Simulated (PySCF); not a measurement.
**Isomers of C4H10S: computed energies against enthalpies of formation**

**What was measured.**

From CRC Handbook of Chemistry and Physics, for the gas at 298.15 K: enthalpy of formation of `CC(C)(C)S` -109.6 kJ/mol; enthalpy of formation of `CCCCS` -88 kJ/mol; enthalpy of formation of `CCSCC` (diethyl sulfide) -83.5 kJ/mol; enthalpy of formation of `CCCSC` (methyl propyl sulfide) -82.2 kJ/mol.

How close the calculation comes is told at the end.

Differences of these values give the isomerisation enthalpies. Geometries: PBE0-D3(BJ)/def2-SVP; runs in PySCF, gas phase, with a dispersion term only where the level names one. Total electronic energies (Eh):

| SMILES | PBE0-D3(BJ)/def2-SVP |
| --- | --- |
| CC(C)(C)S | -556.08142 |
| CCCCS | -556.07611 |
| CCSCC | -556.07376 |
| CCCSC | -556.07230 |

Zero-point and thermal terms are left out, so the computed numbers are electronic energies.

**Comparison with experiment**

Relative to `CC(C)(C)S`, the lowest by measurement, in kJ/mol (measured: enthalpies at 298.15 K; computed: electronic energies):

```tsv
SMILES	measured	PBE0-D3(BJ)/def2-SVP
CC(C)(C)S	0.0	0.0
CCCCS	21.6	13.9
CCSCC	26.1	20.1
CCCSC	27.4	23.9
```

Measured values: -109.6 kJ/mol (298.15 K; CRC Handbook of Chemistry and Physics) for the first row; the others come from the same table. Mean unsigned miss over the other isomers: PBE0-D3(BJ)/def2-SVP 5.7 kJ/mol. One conformer stands for `CCCCS`, `CCSCC` and `CCCSC`, not necessarily the lowest, while the measurement averages over conformers. Where a level misses, the cause wasn't examined.

The values belong to the conformer `[CH3:1][CH2:2][S:3][CH2:4][CH3:5]`: C1–C2–S3–C4 65°, C2–S3–C4–C5 65°.

Time and hardware: 4 timed runs behind this (PBE0-D3(BJ)/def2-SVP geometry optimisation; inputs of 15 atoms) took 23 to 58 s of wall time each, on one thread of Arm Neoverse V1 (where recorded). Some hosts were shared with other jobs, which can slow a run.
